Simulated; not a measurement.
With PBE in a plane-wave PAW code, YN in the rock salt structure (Fm-3m) relaxes to a = 4.906 Å. Y has 6 nearest neighbours from 2.45 Å (octahedral); N has 6 nearest neighbours from 2.45 Å (octahedral). Its formation energy from the elements is -1.69 eV/atom, with no fitted shifts.

It is gapped at this level: 0.21 eV (indirect). The valence maximum lies at Γ and the conduction minimum at X (3 equivalent valleys). Gap from PBE with spin–orbit coupling: 0.19 eV. Electrons at the band edge weigh 0.11, 0.11, 1.3 mₑ (principal values).

An equation-of-state fit gives a bulk modulus of 159 GPa.

Measured, for comparison: a (Å) 4.877 [temperature not stated; as given in G. Soto, M.G. Moreno-Armenta, A. Reyes-Serrato, Computational Materials Science (2007), arXiv:cond-mat/0703568] against 4.906; ΔH_f (eV/atom) -1.55 [room temperature; 298 K; as given in Rico Friedrich, Stefano Curtarolo, The Journal of Chemical Physics (2024), arXiv:2310.18187] against -1.69. The calculation is for a static lattice.

The cell was relaxed with PBE under the symmetry of its start. The run is not spin-polarised. The references are the lowest solids computed at this level, not always the standard phases (solids in place of the gases). Scalar-relativistic: spin–orbit coupling is off unless named, which matters more the heavier the elements.

Potentials: the later of the program's two PAW sets.
